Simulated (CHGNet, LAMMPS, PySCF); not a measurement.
## Rock-salt LiF, equilibrium lattice constant a

Reference value: 3.972 Å (measured, static lattice: zero-point anharmonic expansion removed, our sources range from 3.964 to 3.974; as tabulated in Mejia-Rodriguez and Trickey (2018), arXiv:1807.09216).

```
level (code)                                     value (Å)  error (%)
--------------------------------------------  ------------  ---------
ionic model catlow1977 (shell model, LAMMPS)         3.915      -1.44
CHGNet 0.3.0                                         4.091      +3.00
PBE (PySCF)                                   4.066 ± 0.02      +2.37
PBE0 (PySCF)                                  4.009 ± 0.02      +0.93
Hartree–Fock (PySCF)                          3.982 ± 0.02      +0.25
```

Leaving aside ionic model catlow1977 (such potentials are often fitted to it): Of the ranked levels Hartree–Fock (+0.25 %) comes nearest by its central value, though its bar overlaps that of PBE0. Among them CHGNet 0.3.0 (+3.00 %) misses by most. CHGNet 0.3.0, PBE and PBE0 lie above the reference; Hartree–Fock agrees with it within its bar.

A ± on a computed value is a rough bar: the spread of its extrapolation, a floor set from checks against published values, or a statistical error.

Empirical potentials (ionic model catlow1977) are fitted to chosen data: where that held the value shown, agreement is built in, and what lay outside the fit can be far off. Machine-learned potentials (CHGNet 0.3.0) are trained on DFT data: a solid inside that data is no test of them.

Differences are worked out from the printed values.
